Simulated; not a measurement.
# BSiP (triplet): one geometry, many settings at a displaced geometry (v2)

What do other methods and options give for BSiP (triplet) at this geometry, and how long do they take?

Computed with an electronic-structure code, Gaussian basis. Level: the settings change from run to run.

29 further runs of the same task are left out: 5 for a known fault of the program, 9 that didn't finish, 15 set aside as unsound or not needed. Runs told in other sessions of the task aren't counted.

### 1 The system

The geometry is a PBE0/def2-TZVP stationary point (not a proven minimum) with its atoms shifted at random (size 0.100 Å).

3 atoms, charge 0, spin multiplicity 3.

Atoms are counted from 1 here; the program's logs count them from 0.

Bond lengths: B1–P2 1.833 Å, B1–Si3 2.014 Å, P2–Si3 2.146 Å. Angles: P2–B1–Si3 67.6°, B1–P2–Si3 60.2°, B1–Si3–P2 52.2°.

### 2 CISDT/STO-3G

in.yaml reads:

```yaml
crystal:
  periodic: [false, false, false]
  atoms:
    - {symbol: B, position_ang: [0.108564, -1.331002, 0.181936]}
    - {symbol: P, position_ang: [-0.056310, 0.308557, 0.984445]}
    - {symbol: Si, position_ang: [0.020311, 0.172056, -1.155716]}
basis:
  gaussian: {orbitals: STO-3G}
magnetization: {spin_polarized: false, initial_magnetization: 2}
correlation: {active_space: {ras: {orbitals: [5, 2, 5], electrons: 12, max_holes: 3, max_particles: 3}, fixed_orbitals: true}}
```

On the command line:

```bash
> dft run in.yaml --threads 1 --pin off --events-out ev --progress --plain --max-ram 2393MiB
```

What it wrote:

```text
Functional definition: HF
  name "HF"
  cite "Fock, Z. Phys. 61, 126 (1930) doi:10.1007/BF01340294"
  parent pbe
  exchange = exact_x
  correlation = 0
258 factors; integrals over basis functions are off by at most 3.6e-5 eV
mean field evaluation 1: about -17596.2644 eV, gradient 9.0e0 eV
mean field evaluation 2: about -17596.2911 eV, gradient 9.0e0 eV
mean field evaluation 4: about -17597.3348 eV, gradient 2.7e0 eV
mean field evaluation 8: about -17597.6189 eV, gradient 1.3e-1 eV
mean field evaluation 16: about -17594.4581 eV, gradient 4.7e-1 eV
mean field evaluation 32: about -17596.6059 eV, gradient 1.3e-1 eV
mean field evaluation 64: about -17594.3917 eV, gradient 1.2e0 eV
mean field -17597.61855779 eV, -646.7005539044 hartree, gradient 7.1e-6 eV, S^2 2.000000; 11 other end points of the search recorded, 0 dependent functions left out
reference -17597.61855779 eV, -646.7005539044 hartree; 18, 16 occupied and 5, 7 virtual orbitals, 258 factors
state -17601.73649753 eV, -646.8518853988 hartree
Total energy: -17601.73649753 eV, -646.8518853988 hartree
```

Wall time 1.2 s (1 thread of Arm Neoverse V1, shared host).

From the report: 24,746 determinants.

### 3 MP2 on UHF/def2-SVP

in.yaml reads:

```yaml
crystal:
  periodic: [false, false, false]
  atoms:
    - {symbol: B, position_ang: [0.108564, -1.331002, 0.181936]}
    - {symbol: P, position_ang: [-0.056310, 0.308557, 0.984445]}
    - {symbol: Si, position_ang: [0.020311, 0.172056, -1.155716]}
basis:
  gaussian: {orbitals: def2-SVP}
magnetization: {spin_polarized: true, initial_magnetization: 2}
correlation: {method: mp2, electrons: outside_noble_gas}
```

The command is unchanged.

What it wrote:

```text
Functional definition: HF
  name "HF"
  cite "Fock, Z. Phys. 61, 126 (1930) doi:10.1007/BF01340294"
  parent pbe
  exchange = exact_x
  correlation = 0
470 factors; integrals over basis functions are off by at most 1.1e-3 eV
mean field evaluation 1: about -17795.1823 eV, gradient 8.0e0 eV
mean field evaluation 2: about -17795.2399 eV, gradient 8.0e0 eV
mean field evaluation 4: about -17796.3321 eV, gradient 2.6e0 eV
mean field evaluation 8: about -17796.6411 eV, gradient 5.0e-1 eV
mean field evaluation 16: about -17796.6720 eV, gradient 2.1e-6 eV
mean field evaluation 32: about -17795.2244 eV, gradient 5.5e0 eV
mean field -17796.67201391 eV, -654.0156334937 hartree, gradient 2.5e-6 eV, S^2 2.099878; 6 other end points of the search recorded, 0 dependent functions left out
11 core orbitals not correlated: weight in the atoms' cores, before any rotation towards them, 1.000 or more for the frozen orbitals, at most 0.000 for the correlated occupied ones
reference -17796.67201391 eV, -654.0156334937 hartree; 7, 5 occupied and 32, 34 virtual orbitals, 470 factors
second order -6.50749312 eV of doubles, -0.00000000 eV of singles
Total energy: -17803.17950703 eV, -654.2547794549 hartree
```

Wall time 0.9 s (1 thread of Arm Neoverse V1, shared host).

From the report: ⟨S²⟩ of the determinant 2.100 (pure triplet: 2.00).

### 4 NEVPT4(SD)(2,4)/STO-3G

in.yaml reads:

```yaml
crystal:
  periodic: [false, false, false]
  atoms:
    - {symbol: B, position_ang: [0.108564, -1.331002, 0.181936]}
    - {symbol: P, position_ang: [-0.056310, 0.308557, 0.984445]}
    - {symbol: Si, position_ang: [0.020311, 0.172056, -1.155716]}
basis:
  gaussian: {orbitals: STO-3G, point_charges: [{charge: 1.00, position_ang: [3.503, -0.769, -0.761]}]}
magnetization: {spin_polarized: false, initial_magnetization: 2}
hamiltonian: {pseudopotentials: {relativity: none}}
correlation: {method: fic_nevpt4_sd, electrons: outside_noble_gas, active_space: {window: {electrons: 2, orbitals: 4}, states: [{multiplicity: 3, weights: [1, 0.5, 1, 1]}]}}
```

The command is unchanged.

What it wrote:

```text
Functional definition: HF
  name "HF"
  cite "Fock, Z. Phys. 61, 126 (1930) doi:10.1007/BF01340294"
  parent pbe
  exchange = exact_x
  correlation = 0
411 factors; integrals over basis functions are off by at most 2.7e-8 eV
mean field evaluation 1: about -17596.2949 eV, gradient 7.0e0 eV
mean field evaluation 2: about -17596.3181 eV, gradient 7.0e0 eV
mean field evaluation 4: about -17597.2278 eV, gradient 2.6e0 eV
mean field evaluation 8: about -17597.5058 eV, gradient 1.3e-1 eV
mean field evaluation 16: about -17596.6051 eV, gradient 4.7e0 eV
mean field evaluation 32: about -17596.4145 eV, gradient 2.3e0 eV
mean field -17597.50547078 eV, -646.6963980335 hartree, gradient 9.1e-6 eV, S^2 2.000000; 6 other end points of the search recorded, 0 dependent functions left out
reference -17597.50547078 eV, -646.6963980335 hartree; 18, 16 occupied and 5, 7 virtual orbitals, 411 factors
state -17597.37255953 eV, -646.6915136352 hartree
state -17593.72534981 eV, -646.5574811502 hartree
state -17593.60360014 eV, -646.5530069323 hartree
state -17592.38043648 eV, -646.5080564969 hartree
state -17597.37255953 eV, -646.6915136352 hartree; corrected -17601.61117181 eV, -646.8472797635 hartree
state -17593.72534981 eV, -646.5574811502 hartree; corrected -17598.92273658 eV, -646.7484815911 hartree
state -17593.60360014 eV, -646.5530069323 hartree; corrected -17598.44868802 eV, -646.7310606279 hartree
state -17592.38043648 eV, -646.5080564969 hartree; corrected -17597.43786526 eV, -646.6939135766 hartree
Total energy: -17599.13116954 eV, -646.7561413610 hartree
```

Run time: 0.69 s. Hardware: 1 thread of Arm Neoverse V1, shared host.

From the report: 16 determinants; active occupations (of the averaged states) 0.72, 0.56, 0.50, 0.22.

### 5 BCCD on ROHF/cc-pVDZ

in.yaml reads:

```yaml
crystal:
  periodic: [false, false, false]
  atoms:
    - {symbol: B, position_ang: [0.108564, -1.331002, 0.181936]}
    - {symbol: P, position_ang: [-0.056310, 0.308557, 0.984445]}
    - {symbol: Si, position_ang: [0.020311, 0.172056, -1.155716]}
basis:
  gaussian: {orbitals: cc-pVDZ}
magnetization: {spin_polarized: false, initial_magnetization: 2}
correlation: {method: bccd, electrons: outside_noble_gas}
```

Launched as before.

What it wrote:

```text
Functional definition: HF
  name "HF"
  cite "Fock, Z. Phys. 61, 126 (1930) doi:10.1007/BF01340294"
  parent pbe
  exchange = exact_x
  correlation = 0
510 factors; integrals over basis functions are off by at most 8.8e-4 eV
mean field evaluation 1: about -17801.0881 eV, gradient 8.7e0 eV
mean field evaluation 2: about -17801.4704 eV, gradient 9.1e0 eV
mean field evaluation 4: about -17802.3986 eV, gradient 2.8e0 eV
mean field evaluation 8: about -17802.6132 eV, gradient 6.3e-1 eV
mean field evaluation 16: about -17802.6243 eV, gradient 1.4e-4 eV
mean field evaluation 32: about -17797.1415 eV, gradient 2.0e1 eV
mean field evaluation 64: about -17801.1085 eV, gradient 1.5e-3 eV
mean field evaluation 96: about -17802.5670 eV, gradient 6.5e-1 eV
mean field evaluation 128: about -17801.1080 eV, gradient 1.6e-1 eV
mean field evaluation 160: about -17801.2633 eV, gradient 1.5e-1 eV
mean field evaluation 192: about -17799.9431 eV, gradient 1.7e-2 eV
mean field evaluation 224: about -17799.9432 eV, gradient 5.8e-2 eV
mean field evaluation 256: about -17801.1084 eV, gradient 6.0e-2 eV
mean field evaluation 288: about -17799.6173 eV, gradient 1.3e0 eV
mean field evaluation 320: about -17799.7088 eV, gradient 3.1e-1 eV
mean field evaluation 352: about -17799.7346 eV, gradient 2.9e-1 eV
mean field evaluation 384: about -17799.8985 eV, gradient 1.9e0 eV
mean field evaluation 416: about -17801.3297 eV, gradient 3.6e0 eV
mean field evaluation 448: about -17799.9415 eV, gradient 2.4e-1 eV
mean field evaluation 480: about -17796.5785 eV, gradient 2.0e1 eV
mean field -17802.62427258 eV, -654.2343749653 hartree, gradient 4.4e-6 eV, S^2 2.000000; 10 other end points of the search recorded, 0 dependent functions left out
mean field evaluation 512: about -17801.4362 eV, gradient 8.0e0 eV
mean field evaluation 544: about -17802.0732 eV, gradient 3.8e0 eV
determinant -17802.62427258 eV, -654.2343749653 hartree, with singles and doubles -17810.19331732 eV, -654.5125322289 hartree
determinant -17801.26343247 eV, -654.1843650135 hartree, with singles and doubles -17808.82730762 eV, -654.4623322981 hartree
determinant -17801.10853821 eV, -654.1786727545 hartree, with singles and doubles -17808.26247875 eV, -654.4415752201 hartree
determinant -17800.14497354 eV, -654.1432624060 hartree, with singles and doubles -17808.10042725 eV, -654.4356199374 hartree
determinant -17799.34092830 eV, -654.1137142886 hartree, with singles and doubles -17806.86609852 eV, -654.3902591934 hartree
11 core orbitals not correlated: weight in the atoms' cores, before any rotation towards them, 1.000 or more for the frozen orbitals, at most 0.000 for the correlated occupied ones
reference -17802.62427258 eV, -654.2343749653 hartree; 7, 5 occupied and 32, 34 virtual orbitals, 510 factors
second order -6.76730046 eV of doubles, -0.09859792 eV of singles
cycle   1  -7.54857457 eV  change    2.0e-2 eV  update   1.9e-2
cycle   2  -7.55352826 eV  change   -5.0e-3 eV  update   7.0e-3
cycle   3  -7.55341134 eV  change    1.2e-4 eV  update   4.1e-3
cycle   4  -7.54942751 eV  change    4.0e-3 eV  update   2.8e-3
cycle   5  -7.55083657 eV  change   -1.4e-3 eV  update   1.9e-3
cycle   6  -7.55098500 eV  change   -1.5e-4 eV  update   1.1e-3
cycle   7  -7.55060143 eV  change    3.8e-4 eV  update   6.5e-4
cycle   8  -7.55069064 eV  change   -8.9e-5 eV  update   3.7e-4
cycle   9  -7.55065530 eV  change    3.5e-5 eV  update   1.8e-4
cycle  10  -7.55062332 eV  change    3.2e-5 eV  update   8.4e-5
cycle  11  -7.55066079 eV  change   -3.7e-5 eV  update   4.0e-5
cycle  12  -7.55064480 eV  change    1.6e-5 eV  update   1.9e-5
cycle  13  -7.55064917 eV  change   -4.4e-6 eV  update   7.5e-6
Total energy: -17810.17492176 eV, -654.5118562044 hartree
```

It took 11 s on 1 thread of Arm Neoverse V1, shared host.

From the report: correlation -7.5506 eV; largest double amplitude 0.08.

### 6 BCCD on ROHF/def2-SVP

in.yaml, as its differences from that of step 5:

```diff
@@ -7,4 +7,7 @@
 basis:
-  gaussian: {orbitals: cc-pVDZ}
+  gaussian: {orbitals: def2-SVP}
 magnetization: {spin_polarized: false, initial_magnetization: 2}
-correlation: {method: bccd, electrons: outside_noble_gas}
+hamiltonian: {pseudopotentials: {relativity: none}}
+correlation: {method: bccd, electrons: valence}
+accuracy: high
+scf: {lower_state_search: light}
```

Same command.

What it wrote:

```text
Functional definition: HF
  name "HF"
  cite "Fock, Z. Phys. 61, 126 (1930) doi:10.1007/BF01340294"
  parent pbe
  exchange = exact_x
  correlation = 0
974 factors; integrals over basis functions are off by at most 3.7e-9 eV
mean field evaluation 1: about -17795.1896 eV, gradient 8.8e0 eV
mean field evaluation 2: about -17795.2784 eV, gradient 8.9e0 eV
mean field evaluation 4: about -17796.2204 eV, gradient 2.7e0 eV
mean field evaluation 8: about -17796.4355 eV, gradient 6.7e-1 eV
mean field evaluation 16: about -17796.4473 eV, gradient 1.9e-5 eV
mean field evaluation 32: about -17791.4244 eV, gradient 1.7e1 eV
mean field evaluation 64: about -17794.9453 eV, gradient 1.5e-1 eV
mean field evaluation 96: about -17794.0415 eV, gradient 9.1e-1 eV
mean field evaluation 128: about -17796.4412 eV, gradient 5.2e-1 eV
mean field evaluation 160: about -17795.0854 eV, gradient 2.0e-1 eV
mean field evaluation 192: about -17793.7394 eV, gradient 1.4e-1 eV
mean field evaluation 224: about -17793.7426 eV, gradient 1.7e-1 eV
mean field evaluation 256: about -17794.9457 eV, gradient 9.0e-4 eV
mean field evaluation 288: about -17793.5113 eV, gradient 1.8e-1 eV
mean field evaluation 320: about -17793.5154 eV, gradient 2.4e-1 eV
mean field evaluation 352: about -17793.4787 eV, gradient 8.4e-1 eV
mean field evaluation 384: about -17793.1216 eV, gradient 4.8e0 eV
mean field evaluation 416: about -17791.5885 eV, gradient 4.5e-1 eV
mean field evaluation 448: about -17794.7547 eV, gradient 8.7e0 eV
mean field evaluation 480: about -17793.7660 eV, gradient 3.2e-1 eV
mean field evaluation 512: about -17794.6045 eV, gradient 8.4e0 eV
mean field evaluation 544: about -17793.1317 eV, gradient 4.5e-4 eV
mean field -17796.44725174 eV, -654.0073736362 hartree, gradient 2.8e-8 eV, S^2 2.000000; 10 other end points of the search recorded, 0 dependent functions left out
mean field evaluation 576: about -17796.6316 eV, gradient 6.9e-1 eV
determinant -17796.44725174 eV, -654.0073736362 hartree, with singles and doubles -17803.98491332 eV, -654.2843775899 hartree
determinant -17795.08564538 eV, -653.9573355255 hartree, with singles and doubles -17802.61002419 eV, -654.2338513464 hartree
determinant -17794.94568485 eV, -653.9521920708 hartree, with singles and doubles -17802.05458634 eV, -654.2134393821 hartree
determinant -17793.97305527 eV, -653.9164485930 hartree, with singles and doubles -17801.88371459 eV, -654.2071599611 hartree
determinant -17793.13172954 eV, -653.8855304427 hartree, with singles and doubles -17800.63293009 eV, -654.1611944784 hartree
11 core orbitals not correlated: weight in the atoms' cores, before any rotation towards them, 1.000 or more for the frozen orbitals, at most 0.000 for the correlated occupied ones
reference -17796.44725174 eV, -654.0073736362 hartree; 7, 5 occupied and 32, 34 virtual orbitals, 974 factors
second order -6.73919349 eV of doubles, -0.09931140 eV of singles
cycle   1  -7.51606525 eV  change    2.2e-2 eV  update   1.9e-2
cycle   2  -7.52015814 eV  change   -4.1e-3 eV  update   7.1e-3
cycle   3  -7.52006820 eV  change    9.0e-5 eV  update   4.0e-3
cycle   4  -7.51612345 eV  change    3.9e-3 eV  update   2.8e-3
cycle   5  -7.51735948 eV  change   -1.2e-3 eV  update   1.9e-3
cycle   6  -7.51755737 eV  change   -2.0e-4 eV  update   1.1e-3
cycle   7  -7.51716441 eV  change    3.9e-4 eV  update   6.3e-4
cycle   8  -7.51724571 eV  change   -8.1e-5 eV  update   3.6e-4
cycle   9  -7.51720667 eV  change    3.9e-5 eV  update   1.8e-4
cycle  10  -7.51719114 eV  change    1.6e-5 eV  update   8.0e-5
cycle  11  -7.51722569 eV  change   -3.5e-5 eV  update   3.7e-5
cycle  12  -7.51721246 eV  change    1.3e-5 eV  update   1.7e-5
cycle  13  -7.51721525 eV  change   -2.8e-6 eV  update   7.0e-6
cycle  14  -7.51721550 eV  change   -2.6e-7 eV  update   3.0e-6
cycle  15  -7.51721564 eV  change   -1.3e-7 eV  update   1.3e-6
cycle  16  -7.51721615 eV  change   -5.1e-7 eV  update   6.7e-7
cycle  17  -7.51721604 eV  change    1.1e-7 eV  update   3.4e-7
cycle  18  -7.51721594 eV  change    9.2e-8 eV  update   1.5e-7
cycle  19  -7.51721606 eV  change   -1.1e-7 eV  update   7.7e-8
cycle  20  -7.51721600 eV  change    5.5e-8 eV  update   5.1e-8
cycle  21  -7.51721568 eV  change    3.3e-7 eV  update   1.3e-7
cycle  22  -7.51721573 eV  change   -5.4e-8 eV  update   5.0e-8
cycle  23  -7.51721570 eV  change    2.8e-8 eV  update   2.1e-8
cycle  24  -7.51721571 eV  change   -1.0e-8 eV  update   1.0e-8
cycle  25  -7.51721571 eV  change   -1.7e-9 eV  update   4.6e-9
cycle  26  -7.51721571 eV  change   3.1e-10 eV  update   2.3e-9
cycle  27  -7.51721571 eV  change   1.3e-10 eV  update   1.2e-9
cycle  28  -7.51721571 eV  change  -7.3e-11 eV  update  5.2e-10
Total energy: -17803.96446745 eV, -654.2836262184 hartree
```

It took 20 s on 1 thread of Arm Neoverse V1, shared host.

From the report: correlation -7.5172 eV; largest double amplitude 0.08.

### 7 CCSDT(Q)/B on UHF/6-31G

in.yaml reads:

```yaml
crystal:
  periodic: [false, false, false]
  atoms:
    - {symbol: B, position_ang: [0.108564, -1.331002, 0.181936]}
    - {symbol: P, position_ang: [-0.056310, 0.308557, 0.984445]}
    - {symbol: Si, position_ang: [0.020311, 0.172056, -1.155716]}
basis:
  gaussian: {orbitals: 6-31G}
magnetization: {spin_polarized: true, initial_magnetization: 2}
correlation: {method: ccsdt_q_b, electrons: outside_noble_gas}
```

Same command.

What it wrote:

```text
Functional definition: HF
  name "HF"
  cite "Fock, Z. Phys. 61, 126 (1930) doi:10.1007/BF01340294"
  parent pbe
  exchange = exact_x
  correlation = 0
740 factors; integrals over basis functions are off by at most 1.1e-7 eV
mean field evaluation 1: about -17798.0099 eV, gradient 7.8e0 eV
mean field evaluation 2: about -17798.1559 eV, gradient 8.0e0 eV
mean field evaluation 4: about -17799.2497 eV, gradient 2.7e0 eV
mean field evaluation 8: about -17799.5342 eV, gradient 4.4e-1 eV
mean field evaluation 16: about -17799.5659 eV, gradient 3.9e-6 eV
mean field evaluation 32: about -17799.5657 eV, gradient 5.7e-2 eV
mean field evaluation 64: about -17799.5636 eV, gradient 2.4e-1 eV
mean field evaluation 96: about -17796.0908 eV, gradient 6.9e0 eV
mean field evaluation 128: about -17797.5639 eV, gradient 4.4e0 eV
mean field evaluation 160: about -17797.5426 eV, gradient 8.5e-3 eV
mean field evaluation 192: about -17796.9321 eV, gradient 9.4e-1 eV
mean field evaluation 224: about -17796.0045 eV, gradient 1.6e0 eV
mean field evaluation 256: about -17796.1633 eV, gradient 1.0e0 eV
mean field -17799.56585233 eV, -654.1219800941 hartree, gradient 2.9e-6 eV, S^2 2.117770; 13 other end points of the search recorded, 0 dependent functions left out
determinant -17799.56585233 eV, -654.1219800941 hartree, with singles and doubles -17803.95616362 eV, -654.2833210582 hartree
determinant -17798.36126226 eV, -654.0777122253 hartree, with singles and doubles -17802.68098430 eV, -654.2364590826 hartree
determinant -17797.85242003 eV, -654.0590126183 hartree, with singles and doubles -17801.76023725 eV, -654.2026222523 hartree
determinant -17797.54258101 eV, -654.0476262446 hartree, with singles and doubles -17801.93544176 eV, -654.2090608994 hartree
determinant -17797.05980155 eV, -654.0298844266 hartree, with singles and doubles -17801.05618622 eV, -654.1767488543 hartree
determinant -17796.81571868 eV, -654.0209145467 hartree, with singles and doubles -17801.21168549 eV, -654.1824633471 hartree
11 core orbitals not correlated: weight in the atoms' cores, before any rotation towards them, 1.000 or more for the frozen orbitals, at most 0.000 for the correlated occupied ones
reference -17799.56585233 eV, -654.1219800941 hartree; 7, 5 occupied and 17, 19 virtual orbitals, 740 factors
second order -3.79835366 eV of doubles, -0.00000000 eV of singles
cycle   1  -4.03097616 eV  change   -2.3e-1 eV  update   1.2e-1
cycle   2  -4.37643018 eV  change   -3.5e-1 eV  update   5.8e-2
cycle   3  -4.65245887 eV  change   -2.8e-1 eV  update   3.8e-2
cycle   4  -4.64845660 eV  change    4.0e-3 eV  update   1.7e-2
cycle   5  -4.66365128 eV  change   -1.5e-2 eV  update   1.0e-2
cycle   6  -4.67081130 eV  change   -7.2e-3 eV  update   4.6e-3
cycle   7  -4.67222373 eV  change   -1.4e-3 eV  update   3.0e-3
cycle   8  -4.67137977 eV  change    8.4e-4 eV  update   1.8e-3
cycle   9  -4.67319046 eV  change   -1.8e-3 eV  update   1.1e-3
cycle  10  -4.67291417 eV  change    2.8e-4 eV  update   6.4e-4
cycle  11  -4.67329016 eV  change   -3.8e-4 eV  update   4.5e-4
cycle  12  -4.67307700 eV  change    2.1e-4 eV  update   2.6e-4
cycle  13  -4.67311362 eV  change   -3.7e-5 eV  update   1.5e-4
cycle  14  -4.67322604 eV  change   -1.1e-4 eV  update   7.0e-5
cycle  15  -4.67322525 eV  change    8.0e-7 eV  update   4.4e-5
cycle  16  -4.67316822 eV  change    5.7e-5 eV  update   2.9e-5
cycle  17  -4.67315301 eV  change    1.5e-5 eV  update   1.6e-5
cycle  18  -4.67314898 eV  change    4.0e-6 eV  update   9.7e-6
cycle  19  -4.67315728 eV  change   -8.3e-6 eV  update   5.6e-6
cycle  20  -4.67316115 eV  change   -3.9e-6 eV  update   3.1e-6
cycle  21  -4.67315877 eV  change    2.4e-6 eV  update   1.4e-6
cycle  22  -4.67315833 eV  change    4.4e-7 eV  update   7.7e-7
perturbative correction -0.02134579 eV, -0.0007844434 hartree
Total energy: -17804.26035645 eV, -654.2944999385 hartree
```

It took 13 s on 1 thread of Arm Neoverse V1, shared host.

From the report: ⟨S²⟩ of the determinant 2.118 (pure triplet: 2.00); correlation -4.6945 eV; T1 0.042; largest double amplitude 0.09.

### 8 The runs in one table

Where basis and cores are those of an earlier UCCSDT(Q)/cc-pVDZ run (-17810.7588 eV), and the records show the same count of frozen orbitals and kind of state, the miss against it is given; a blank cell means that this couldn't be shown.

```csv
level,correlated,functions,energy (eV),from UCCSDT(Q) (meV),time
CISDT/STO-3G,outside noble gas,23,-17601.7365,,1.2 s
MP2 on UHF/def2-SVP,outside noble gas,50,-17803.1795,,0.9 s
"NEVPT4(SD)(2,4)/STO-3G (mean of several states, beside a point charge)",outside noble gas,23,-17599.1312,,0.69 s
BCCD on ROHF/cc-pVDZ,outside noble gas,50,-17810.1749,583.8,11 s
BCCD on ROHF/def2-SVP,valence,50,-17803.9645,,20 s
CCSDT(Q)/B on UHF/6-31G,outside noble gas,35,-17804.2604,,13 s
```

### 9 Summary of results

| quantity | value |
| --- | --- |
| runs | 6 |
| quickest | NEVPT4(SD)(2,4)/STO-3G (mean of several states, beside a point charge), 0.69 s |
| slowest | BCCD on ROHF/def2-SVP, 20 s |

In words: Total energies in different bases, with other cores or another treatment of relativity can't be set against each other. BCCD on ROHF/def2-SVP took 29 times as long as NEVPT4(SD)(2,4)/STO-3G (mean of several states, beside a point charge); the jobs differ in more than the method.
